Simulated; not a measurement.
According to PBE (plane waves, PAW), La2O3 in the La2O3 or Ni2Al3 type structure (P-3m1) relaxes to a = 3.941 Å, c = 6.188 Å. O on 2d has 4 nearest neighbours from 2.37 Å (tetrahedral); O on 1a has 6 nearest neighbours from 2.74 Å (octahedral). Its formation energy from the elements is -3.38 eV/atom, with no fitted shifts.

It is gapped at this level: 3.83 eV (indirect). The valence maximum lies on the H–A line, 26 % of the way from H and the conduction minimum at M (3 equivalent valleys). Gap from PBE with spin–orbit coupling: 3.82 eV. Electrons at the band edge weigh 0.74, 2.4, 4.5 mₑ (principal values). The hole mass is 1.3, 1.4, 5.0 mₑ (principal values).

An equation-of-state fit gives a bulk modulus of 1080 kbar.

Measured, for comparison: gap (eV) 5.50 [optical gap; temperature not stated; phase assumed; as given in arXiv:1208.0503] against 3.83 (3.82 with spin–orbit coupling); a (Å) 3.934 [room temperature; 300 K; as given in Juan A. Santana, Jaron T. Krogel, Paul R. C. Kent et al., The Journal of Chemical Physics (2016), arXiv:1608.06321] against 3.941; c (Å) 6.130 [temperature not stated; as given in arXiv:1107.4261] against 6.188. The calculation is for a static lattice.

The PBE relaxation kept the symmetry of its start. The references are the lowest solids computed at this level, not always the standard phases (solids in place of the gases). Scalar-relativistic: spin–orbit coupling is off unless named, which matters more the heavier the elements.

Potentials: the earlier of the program's two PAW sets.
